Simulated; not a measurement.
# CHAl (triplet): one geometry, many settings at distance Al1–H3 = 1.450 Å, part 2 of 2

Gaussian basis; the settings change from run to run.

## (9) MRCISD+Q(relaxed)(4,5)/cc-pVDZ

The input, in.yaml:

```yaml
crystal:
  periodic: [false, false, false]
  atoms:
    - {symbol: Al, position_ang: [0.000000, 0.000000, 0.155400]}
    - {symbol: C, position_ang: [0.000000, 0.000000, -1.760800]}
    - {symbol: H, position_ang: [0.000000, 0.000000, 1.605400]}
basis:
  gaussian: {orbitals: cc-pVDZ}
magnetization: {spin_polarized: false, initial_magnetization: 2}
correlation: {method: fic_mrcisd_q_relaxed, electrons: outside_noble_gas, active_space: {window: {electrons: 4, orbitals: 5}, states: [{multiplicity: 3, weights: [1, 1, 1, 1]}]}}
```

Launch:

```console
$ dft run in.yaml --threads 1 --pin off --events-out ev --progress --plain --max-ram 2393MiB
```

Standard output:

```text
Functional definition: HF
  name "HF"
  cite "Fock, Z. Phys. 61, 126 (1930) doi:10.1007/BF01340294"
  parent pbe
  exchange = exact_x
  correlation = 0
660 factors; integrals over basis functions are off by at most 2.2e-7 eV
mean field evaluation 1: about -7622.8786 eV, gradient 1.3e1 eV
mean field evaluation 2: about -7622.8801 eV, gradient 1.3e1 eV
mean field evaluation 4: about -7623.5932 eV, gradient 3.4e0 eV
mean field evaluation 8: about -7623.6426 eV, gradient 1.3e-4 eV
mean field evaluation 16: about -7623.5152 eV, gradient 2.3e0 eV
mean field evaluation 32: about -7622.7376 eV, gradient 3.4e-1 eV
mean field -7623.64262898 eV, -280.1636991243 hartree, gradient 2.9e-6 eV, S^2 2.000000; 5 other end points of the search recorded, 0 dependent functions left out
reference -7623.64262898 eV, -280.1636991243 hartree; 11, 9 occupied and 26, 28 virtual orbitals, 660 factors
state -7623.83293389 eV, -280.1706927008 hartree
state -7623.82405442 eV, -280.1703663865 hartree
state -7623.80499897 eV, -280.1696661115 hartree
state -7620.98843388 eV, -280.0661592536 hartree
contracted CI cycle   1: correlation 0.00000000 eV, 0.0000000000 hartree, residual 1.44e1 eV
contracted CI cycle   2: correlation -3.69526333 eV, -0.1357984226 hartree, residual 2.71e0 eV
contracted CI cycle   3: correlation -3.85440818 eV, -0.1416468879 hartree, residual 1.13e0 eV
contracted CI cycle   4: correlation -3.88338874 eV, -0.1427119038 hartree, residual 4.36e-1 eV
contracted CI cycle   5: correlation -3.88866415 eV, -0.1429057718 hartree, residual 1.88e-1 eV
contracted CI cycle   6: correlation -3.88958152 eV, -0.1429394845 hartree, residual 1.00e-1 eV
contracted CI cycle   7: correlation -3.88984036 eV, -0.1429489966 hartree, residual 4.52e-2 eV
contracted CI cycle   8: correlation -3.88989767 eV, -0.1429511028 hartree, residual 1.67e-2 eV
contracted CI cycle   9: correlation -3.88990501 eV, -0.1429513726 hartree, residual 6.41e-3 eV
contracted CI cycle  10: correlation -3.88990597 eV, -0.1429514079 hartree, residual 2.66e-3 eV
contracted CI cycle  11: correlation -3.88990613 eV, -0.1429514137 hartree, residual 1.07e-3 eV
state -7623.83293389 eV, -280.1706927008 hartree; corrected -7628.09554561 eV, -280.3273407923 hartree
contracted CI cycle   1: correlation -0.00000000 eV, -0.0000000000 hartree, residual 1.44e1 eV
contracted CI cycle   2: correlation -3.72866199 eV, -0.1370258006 hartree, residual 2.61e0 eV
contracted CI cycle   3: correlation -3.87309021 eV, -0.1423334399 hartree, residual 1.04e0 eV
contracted CI cycle   4: correlation -3.89719547 eV, -0.1432192920 hartree, residual 4.36e-1 eV
contracted CI cycle   5: correlation -3.90230675 eV, -0.1434071281 hartree, residual 1.80e-1 eV
contracted CI cycle   6: correlation -3.90315841 eV, -0.1434384260 hartree, residual 8.77e-2 eV
contracted CI cycle   7: correlation -3.90334336 eV, -0.1434452226 hartree, residual 4.14e-2 eV
contracted CI cycle   8: correlation -3.90338976 eV, -0.1434469277 hartree, residual 1.62e-2 eV
contracted CI cycle   9: correlation -3.90339677 eV, -0.1434471856 hartree, residual 5.69e-3 eV
contracted CI cycle  10: correlation -3.90339761 eV, -0.1434472163 hartree, residual 2.06e-3 eV
contracted CI cycle  11: correlation -3.90339771 eV, -0.1434472200 hartree, residual 7.61e-4 eV
state -7623.82405442 eV, -280.1703663865 hartree; corrected -7628.10573385 eV, -280.3277152033 hartree
contracted CI cycle   1: correlation 0.00000000 eV, 0.0000000000 hartree, residual 1.51e1 eV
contracted CI cycle   2: correlation -4.01845390 eV, -0.1476754569 hartree, residual 3.64e0 eV
contracted CI cycle   3: correlation -4.29283539 eV, -0.1577587908 hartree, residual 1.62e0 eV
contracted CI cycle   4: correlation -4.35558554 eV, -0.1600648164 hartree, residual 6.16e-1 eV
contracted CI cycle   5: correlation -4.36765605 eV, -0.1605083994 hartree, residual 3.09e-1 eV
contracted CI cycle   6: correlation -4.37028223 eV, -0.1606049095 hartree, residual 1.28e-1 eV
contracted CI cycle   7: correlation -4.37068464 eV, -0.1606196979 hartree, residual 4.44e-2 eV
contracted CI cycle   8: correlation -4.37073465 eV, -0.1606215359 hartree, residual 1.79e-2 eV
contracted CI cycle   9: correlation -4.37074198 eV, -0.1606218052 hartree, residual 7.95e-3 eV
contracted CI cycle  10: correlation -4.37074354 eV, -0.1606218627 hartree, residual 3.22e-3 eV
contracted CI cycle  11: correlation -4.37074378 eV, -0.1606218713 hartree, residual 1.19e-3 eV
contracted CI cycle  12: correlation -4.37074381 eV, -0.1606218726 hartree, residual 5.20e-4 eV
contracted CI cycle  13: correlation -4.37074382 eV, -0.1606218728 hartree, residual 2.23e-4 eV
state -7623.80499897 eV, -280.1696661115 hartree; corrected -7628.74999253 eV, -280.3513912732 hartree
contracted CI cycle   1: correlation 0.00000000 eV, 0.0000000000 hartree, residual 1.46e1 eV
contracted CI cycle   2: correlation -3.86006147 eV, -0.1418546427 hartree, residual 2.66e0 eV
contracted CI cycle   3: correlation -4.02684833 eV, -0.1479839466 hartree, residual 9.79e-1 eV
contracted CI cycle   4: correlation -4.05092339 eV, -0.1488686887 hartree, residual 5.02e-1 eV
contracted CI cycle   5: correlation -4.05805338 eV, -0.1491307112 hartree, residual 2.55e-1 eV
contracted CI cycle   6: correlation -4.05995354 eV, -0.1492005407 hartree, residual 1.14e-1 eV
contracted CI cycle   7: correlation -4.06039931 eV, -0.1492169225 hartree, residual 5.86e-2 eV
contracted CI cycle   8: correlation -4.06049987 eV, -0.1492206178 hartree, residual 2.81e-2 eV
contracted CI cycle   9: correlation -4.06052217 eV, -0.1492214374 hartree, residual 1.29e-2 eV
contracted CI cycle  10: correlation -4.06052755 eV, -0.1492216352 hartree, residual 7.29e-3 eV
contracted CI cycle  11: correlation -4.06052955 eV, -0.1492217087 hartree, residual 5.08e-3 eV
contracted CI cycle  12: correlation -4.06053049 eV, -0.1492217432 hartree, residual 3.45e-3 eV
contracted CI cycle  13: correlation -4.06053084 eV, -0.1492217561 hartree, residual 1.93e-3 eV
contracted CI cycle  14: correlation -4.06053095 eV, -0.1492217599 hartree, residual 8.67e-4 eV
state -7620.98843388 eV, -280.0661592536 hartree; corrected -7625.46989576 eV, -280.2308499399 hartree
Total energy: -7627.60529194 eV, -280.3093243022 hartree
```

It took 2.4 s on 1 thread of Arm Neoverse V1, shared host.

From the report: 24 determinants; active occupations (of the averaged states) 1.46, 1.17, 0.95, 0.33, 0.09.

## (10) CASSCF(6,6)/def2-mTZVP

The input, in.yaml:

```yaml
crystal:
  periodic: [false, false, false]
  atoms:
    - {symbol: Al, position_ang: [0.000000, 0.000000, 0.155400]}
    - {symbol: C, position_ang: [0.000000, 0.000000, -1.760800]}
    - {symbol: H, position_ang: [0.000000, 0.000000, 1.605400]}
basis:
  gaussian: {orbitals: def2-mTZVP}
magnetization: {spin_polarized: false, initial_magnetization: 2}
correlation: {active_space: {window: {electrons: 6, orbitals: 6}, states: [{multiplicity: 3, weights: [0.5, 1, 1]}], root: 2}}
```

The command is unchanged.

Standard output:

```text
Functional definition: HF
  name "HF"
  cite "Fock, Z. Phys. 61, 126 (1930) doi:10.1007/BF01340294"
  parent pbe
  exchange = exact_x
  correlation = 0
695 factors; integrals over basis functions are off by at most 2.0e-7 eV
mean field evaluation 1: about -7622.7664 eV, gradient 1.5e1 eV
mean field evaluation 2: about -7622.8129 eV, gradient 1.5e1 eV
mean field evaluation 4: about -7623.6679 eV, gradient 4.2e0 eV
mean field evaluation 8: about -7623.7367 eV, gradient 3.6e-1 eV
mean field evaluation 16: about -7623.7379 eV, gradient 2.1e-6 eV
mean field evaluation 32: about -7622.8751 eV, gradient 2.8e-1 eV
mean field -7623.73791326 eV, -280.1672007573 hartree, gradient 2.1e-6 eV, S^2 2.000000; 7 other end points of the search recorded, 0 dependent functions left out
reference -7623.73791326 eV, -280.1672007573 hartree; 11, 9 occupied and 33, 35 virtual orbitals, 695 factors
state -7624.50257362 eV, -280.1953015071 hartree
state -7624.29025509 eV, -280.1874989449 hartree
state -7624.04606278 eV, -280.1785250433 hartree
an earlier search ended where averaged states of different weights were degenerate, so these states were given the mean of their weights and the orbitals were optimised with it; in the result, neighbours among these states lie up to 2.4e-1 eV apart
Total energy: -7624.04606278 eV, -280.1785250433 hartree
```

Run time: 7.5 s. Hardware: 1 thread of Arm Neoverse V1, shared host.

From the report: 400 determinants; active occupations (of the averaged states) 1.98, 1.33, 1.26, 1.26, 0.08, 0.08.

## (11) The runs in one table

Where basis and cores are those of an earlier FCI/6-31G run (-7625.5241 eV), and the state is the same kind, the miss against it is given. † marks a result that the program doubts.

| level | correlated | functions | energy (eV) | from FCI (meV) | time |
| --- | --- | --- | --- | --- | --- |
| CCSD(T) on UHF/6-31G | valence | 24 | -7625.4635 | 60.6 | 0.3 s |
| CASCI(2,8)/6-31G † |  | 24 | -7622.3036 | 3220.5 | 0.36 s |
| CCSD on ROHF/6-31G | all | 24 | -7625.4380 |  | 2.8 s |
| BCCD on ROHF/STO-3G | valence | 15 | -7532.7409 |  | 0.21 s |
| NEVPT2(2,7)/6-31G (excited root 1 of an average) † | all | 24 | -7621.5262 |  | 2.6 s |
| CASCI(6,5)/6-31G (mean of several states) † |  | 24 | -7620.4378 |  | 0.54 s |
| HF/6-31++G** |  | 48 | -7623.2254 |  | 0.66 s |
| MRCISD+Q(relaxed)(4,5)/cc-pVDZ (mean of several states) | outside noble gas | 37 | -7627.6053 |  | 2.4 s |
| CASSCF(6,6)/def2-mTZVP (excited root 2 of an average) |  | 44 | -7624.0461 |  | 7.5 s |

## (12) Summary of results

This closing draws on all 2 parts.

| quantity | value |
| --- | --- |
| runs | 9 |
| quickest | BCCD on ROHF/STO-3G, 0.21 s |
| slowest | CASSCF(6,6)/def2-mTZVP (excited root 2 of an average), 7.5 s |

In words: Total energies in different bases, with other cores or another treatment of relativity can't be set against each other. CASSCF(6,6)/def2-mTZVP (excited root 2 of an average) took 36 times as long as BCCD on ROHF/STO-3G; the jobs differ in more than the method. Hartree-Fock, CASSCF and CASCI lack dynamic correlation by design.
